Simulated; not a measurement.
Question: SnO2 (rutile, P4_2/mnm) is relaxed with PBEsol (plane waves, PAW). What lattice parameters of the conventional cell result?

Answer: a = 4.769 Å, c = 3.211 Å.

Question: Give the free coordinates with the occupied sites.

Answer: In one choice of origin and axes:

| atom | site | symmetry | x | y | z |
|---|---|---|---|---|---|
| Sn | 2a | m.mm | 0.0000 | 0.0000 | 0.0000 |
| O | 4g | m.2m | 0.1937 | 0.1937 | 0.5000 |

Question: Is it a metal or does it have a gap at this level?

Answer: A gap of 0.92 eV, direct.

Measured, for comparison: a (Å) 4.737 [room temperature; as given in Zenji Hiroi, Progress in Solid State Chemistry (2015), arXiv:1503.02262] against 4.769; c (Å) 3.186 [room temperature; as given in Zenji Hiroi, Progress in Solid State Chemistry (2015), arXiv:1503.02262] against 3.211. The calculation is for a static lattice.

Symmetry was held in the PBEsol relaxation. Spin–orbit coupling is left out wherever it is not named.

Potentials: the earlier of the program's two PAW sets. The files were generated under PBE; for other functionals the program regenerates the frozen cores, and for LDA and PBEsol the local potential too.
